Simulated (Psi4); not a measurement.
# NH (imidogen) at UCCSD(T)/aug-cc-pVTZ

What is the vertical ionisation energy of NH (imidogen) at UCCSD(T)/aug-cc-pVTZ? The job is set up through a Python script.

The calculation is run with Psi4 1.11.

**Experimental background.**

Q: What is the bond length?
A: The isotope-independent Born–Oppenheimer equilibrium distance is 103.606721 ± 0.000013 pm, derived from a Dunham analysis of rotational and ro-vibrational data for NH, ¹⁵NH, ND and ¹⁵ND [1].

Q: What are the rotational constants of ¹⁵ND?
A: Millimetre and submillimetre-wave spectroscopy of a discharge in ¹⁵N₂, D₂ and argon, in a cell cooled by liquid nitrogen, gives B₀ = 261083.4809 ± 0.0096 MHz and B₁ = 253597.797 ± 0.024 MHz, with 1σ statistical errors [1]. Zero-point motion places B₀ about 1.4 % below the equilibrium constant, as half the step from B₀ to B₁ shows.

Q: How large is the spin-spin splitting?
A: For ¹⁵ND in v = 0, the same spectra give the electron spin-spin parameter λ₀ = 27544.852 ± 0.022 MHz [1]; the zero-field splitting D is 2λ.

Q: What are the hyperfine constants?
A: In v = 0 of ¹⁵ND, the Fermi contact constants b_F are −26.519 ± 0.020 MHz for ¹⁵N and −10.062 ± 0.021 MHz for D, and the dipolar constants c are 95.154 ± 0.056 MHz and 14.236 ± 0.078 MHz [1]. The deuterium quadrupole coupling eQq is 0.271 ± 0.093 MHz [1], so its 1σ error is about a third of the value.

Q: Where does NH emit?
A: A peak at 336.0 nm in the optical emission of an Ar/H₂/N₂ hollow cathode discharge is attributed, with reference to earlier work, to the A ³Π–X ³Σ⁻ band [2]. It is the position of an emission band, not a vertical excitation energy.

Sources

[1] "The rotational spectrum of $^{15}$ND. Isotopic-independent Dunham-type analysis of the imidogen radical" (2018, arXiv:1811.02370)
[2] "Generation of Ammonia in a Pulsed Hollow Cathode Discharge Operated in an Ar/H2/N2 Gas Mixture Detected by Fourier Transform Infrared" (2024, doi:10.1021/acssuschemeng.4c08054)

This is context; the session makes no direct comparison.

### 1 The structure to begin with

The species is NH (2 atoms), meant as a triplet with charge 0. SMILES: `[NH]`. The bond length is the measured one.

Bond lengths: N1–H2 1.036 Å.

### 2 A single-point energy at UCCSD(T)/aug-cc-pVTZ

hn.py

```python
import psi4

psi4.set_memory(1600000000)
psi4.set_num_threads(1)
psi4.core.set_output_file('output.dat', False)

mol = psi4.geometry("""
0 3
N      0.00000000     0.00000000     0.00000000
H      0.00000000     0.00000000     1.95815311
units bohr
symmetry c1
""")

psi4.set_options({
    'basis': 'aug-cc-pVTZ',
    'reference': 'uhf',
    'puream': True,
    'e_convergence': 1e-09,
    'd_convergence': 1e-08,
    'scf_type': 'pk',
    'num_frozen_docc': 1,
    'maxiter': 100,
})

E = psi4.energy('ccsd(t)')
print('E =', round(E, 9))
```

Run with:

```
$ python hn.py
```

output.dat:

```text
[...]
  Running in c1 symmetry.
[...]
  Nuclear repulsion =    3.574797069877748
[...]
  Multiplicity = 3
[...]
  Nalpha       = 5
  Nbeta        = 3
[...]
    Number of basis functions: 69
[...]
   @UHF iter   1:   -54.96278360159735   -9.01232e-01   2.39967e-03 DIIS/ADIIS
[...]
   @UHF iter  11:   -54.98255614350664   -1.48930e-11   7.24181e-09 DIIS
[...]
   @S^2 Observed:                2.016560720E+00
[...]
    Orbital Energies [Eh]
    ---------------------
    Alpha Occupied:
       1A    -15.640413     2A     -1.173833     3A     -0.586794
       4A     -0.546824     5A     -0.546824
    Alpha Virtual:
       6A      0.029415     7A      0.126017     8A      0.126017
       9A      0.126426    10A      0.161215    11A      0.238288
      12A      0.263028    13A      0.263028    14A      0.413774
      15A      0.449654    16A      0.449654    17A      0.504574
      18A      0.555986    19A      0.555986    20A      0.746588
      21A      0.746588    22A      0.766465    23A      0.797515
      24A      0.911462    25A      0.911462    26A      0.946308
[...]
  @UHF Final Energy:   -54.98255614350664
   => Energetics <=
    Nuclear Repulsion Energy =              3.5747970698777483
    One-Electron Energy =                 -81.6099409697144722
    Two-Electron Energy =                  23.0525877563300838
    Total Energy =                        -54.9825561435066419
  UHF NO Occupations:
  HONO-2 :    3  A 1.9938606
  HONO-1 :    4  A 1.0000000
[...]
 Multipole Moments:
 ------------------------------------------------------------------------------------
     Multipole            Electronic (a.u.)      Nuclear  (a.u.)        Total (a.u.)
 ------------------------------------------------------------------------------------
 L = 1.  Multiply by 2.5417464519 to convert [e a0] to [Debye]
 Dipole X            :         -0.0000000            0.0000000           -0.0000000
 Dipole Y            :         -0.0000000            0.0000000           -0.0000000
 Dipole Z            :         -0.2629011            0.9063969            0.6434958
 Magnitude           :                                                    0.6434958
[...]
      * MP2 total energy                      =  -55.122062409167903
[...]
      * CCSD total energy                     =  -55.140911759773473
[...]
      * CCSD(T) total energy                     =  -55.145116923992923
```

Standard output:

```text
E = -55.145116924
```

It took 11 s on 1 thread of Intel Xeon 6975P-C (Granite Rapids), shared host; peak memory 0.49 GiB.

### 3 The doublet cation at the same level

run.py

```python
import psi4

psi4.set_memory('1600 MB')
psi4.set_num_threads(1)
psi4.set_output_file('output.dat', False)

mol = psi4.geometry("""
1 2
N
H 1 1.03621
symmetry c1
""")

psi4.set_options({
    'basis': 'aug-cc-pVTZ',
    'reference': 'uhf',
    'puream': True,
    'e_convergence': 1e-09,
    'd_convergence': 1e-08,
    'scf_type': 'pk',
    'num_frozen_docc': 1,
    'maxiter': 100,
})

E = psi4.energy("ccsd(t)")
print(f'total energy {E:.8f} hartree = {E * 27.211386:.5f} eV')
```

Run with:

```
$ python run.py
```

output.dat:

```text
[...]
  Running in c1 symmetry.
[...]
  Nuclear repulsion =    3.574797072687971
[...]
  Multiplicity = 2
[...]
  Nalpha       = 4
  Nbeta        = 3
[...]
    Number of basis functions: 69
[...]
   @UHF iter   1:   -54.43086812695680   -3.69317e-01   5.10567e-03 ADIIS/DIIS
[...]
   @UHF iter  10:   -54.51023075444758   -8.64731e-12   9.08940e-09 DIIS
[...]
   @S^2 Observed:                7.566718035E-01
[...]
    Orbital Energies [Eh]
    ---------------------
    Alpha Occupied:
       1A    -16.210324     2A     -1.590320     3A     -1.051354
       4A     -1.039557
    Alpha Virtual:
       5A     -0.410832     6A     -0.162555     7A     -0.075511
       8A     -0.071501     9A     -0.063956    10A     -0.039861
      11A      0.002298    12A      0.037094    13A      0.038005
      14A      0.163685    15A      0.166042    16A      0.170050
      17A      0.239712    18A      0.284165    19A      0.288497
      20A      0.418003    21A      0.459466    22A      0.460416
      23A      0.478495    24A      0.617518    25A      0.617520
[...]
  @UHF Final Energy:   -54.51023075444758
   => Energetics <=
    Nuclear Repulsion Energy =              3.5747970726879710
    One-Electron Energy =                 -77.6428324044296687
    Two-Electron Energy =                  19.5578045772941209
    Total Energy =                        -54.5102307544475764
  UHF NO Occupations:
  HONO-2 :    2  A 1.9994537
  HONO-1 :    3  A 1.9972078
[...]
 Multipole Moments:
 ------------------------------------------------------------------------------------
     Multipole            Electronic (a.u.)      Nuclear  (a.u.)        Total (a.u.)
 ------------------------------------------------------------------------------------
 L = 1.  Multiply by 2.5417464519 to convert [e a0] to [Debye]
 Dipole X            :          0.0000000            0.0000000            0.0000000
 Dipole Y            :          0.0000000            0.0000000            0.0000000
 Dipole Z            :         -0.0917945            0.9063969            0.8146024
 Magnitude           :                                                    0.8146024
[...]
      * MP2 total energy                      =  -54.622125707370259
[...]
      * CCSD total energy                     =  -54.647821016680915
[...]
      * CCSD(T) total energy                     =  -54.650874856704434
```

The script printed:

```text
total energy -54.65087486 hartree = -1487.12605 eV
```

Run time: 9.9 s. Hardware: 1 thread of Intel Xeon 6975P-C (Granite Rapids), shared host; peak memory 0.49 GiB.

### 4 What came out

Level: UCCSD(T)/aug-cc-pVTZ, 1 core orbital frozen.

```
                                                                  quantity         value
                                                  triplet NH: total energy  -55.14512 Eh
    triplet NH: HOMO energy (Hartree–Fock orbitals) (highest over α and β)     -13.83 eV
     triplet NH: LUMO energy (Hartree–Fock orbitals) (lowest over α and β)       0.80 eV
                    triplet NH: correlation energy (1 core orbital frozen)    -162.6 mEh
                                                triplet NH: (T) correction     -4.21 mEh
                             triplet NH: ⟨S²⟩ of the reference determinant         2.017
                                                 triplet NH: T1 diagnostic         0.016
                                              doublet cation: total energy  -54.65087 Eh
doublet cation: HOMO energy (Hartree–Fock orbitals) (highest over α and β)     -27.43 eV
 doublet cation: LUMO energy (Hartree–Fock orbitals) (lowest over α and β)     -11.18 eV
                doublet cation: correlation energy (1 core orbital frozen)    -140.6 mEh
                                            doublet cation: (T) correction     -3.05 mEh
                         doublet cation: ⟨S²⟩ of the reference determinant         0.757
                                             doublet cation: T1 diagnostic         0.012
                        vertical ionisation energy (to the doublet cation)     13.449 eV
```

What this shows: The vertical ionisation energy comes to 13.45 eV (310 kcal/mol). The triples (triplet NH) make up 2.6 % of the correlation energy. The triples (doublet cation) make up 2.2 % of the correlation energy.
